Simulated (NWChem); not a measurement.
**C2H7N (dimethylamine): HF/6-31G(d) (spherical functions)**

We compute the response to a field of C2H7N (dimethylamine). 

The results are computed with NWChem 7.3.0.

2 further runs of the same task are left out: 2 set aside as unsound or not needed.

## (1) Starting point

C2H7N: 10 atoms, total charge 0, spin state singlet. As SMILES, `CNC`. Geometry: relaxed at PBE0-D4/def2-TZVP.

Bond lengths: C1–N2 1.445 Å, N2–C3 1.445 Å, C1–H4 1.092 Å, C1–H5 1.094 Å, C1–H6 1.104 Å, N2–H7 1.011 Å, C3–H8 1.094 Å, C3–H9 1.092 Å, C3–H10 1.104 Å. Some angles: C1–N2–C3 112.8°, C1–N2–H7 109.8°, C3–N2–H7 109.8°, N2–C1–H4 110.0°, N2–C1–H5 109.4°, N2–C1–H6 114.0°, N2–C3–H8 109.4°, N2–C3–H9 110.0°, N2–C3–H10 114.0°, H4–C1–H5 107.5°.

## (2) The response to a field at HF/6-31G(d) (spherical functions)

Contents of c2h7n.nw:

```
START c2h7n
TITLE "C2H7N"
memory 2200 mb

GEOMETRY units angstroms noautosym nocenter noautoz
  C     -0.856700     0.407300    -0.748800
  N     -0.459900    -0.174400     0.512500
  C      0.945800    -0.503900     0.558500
  H     -1.910600     0.690500    -0.714000
  H     -0.740700    -0.334800    -1.544500
  H     -0.268400     1.295100    -1.038900
  H     -0.689100     0.456900     1.268600
  H      1.158300    -1.294800    -0.167100
  H      1.207400    -0.885700     1.547500
  H      1.613700     0.343700     0.326200
END

BASIS spherical bse
  * library 6-31G*
END

SCF
  thresh 1e-10
  maxiter 80
  noprint "final vectors analysis"
END

PROPERTY
  response 1 0
END

TASK scf property
```

The run is started by

```
$ nwchem c2h7n.nw > c2h7n.out
```

**Question.** What will come out? Wanted: total energy; dipole moment; mean static polarisability.

**Answer.** As computed:

Level: HF/6-31G* (spherical functions).

| quantity | value |
| --- | --- |
| total energy | -134.23758 Eh |
| dipole moment | 1.14 D |
| mean static polarisability | 28.6 bohr³ |

In words: Mulliken charges run from -0.69 on N2 to +0.34 on H7. Experiment gives 1.03 D for the dipole moment (NIST CCCBDB), so the computed value is 0.11 D (10 %) too high. The measured mean polarisability is 36.8 bohr³ (NIST CCCBDB); the computed value is 8.2 bohr³ (22 %) too low.

**Sources of the measured values.**

NIST CCCBDB quotes, for the gas: dipole moment 1.03 D; mean polarisability 36.76 bohr³.

The NWChem run behind this (10 atoms in its input) took 12 s on one thread of AMD EPYC 7R43 (Zen 3). The host was shared with other jobs, which can slow a run.
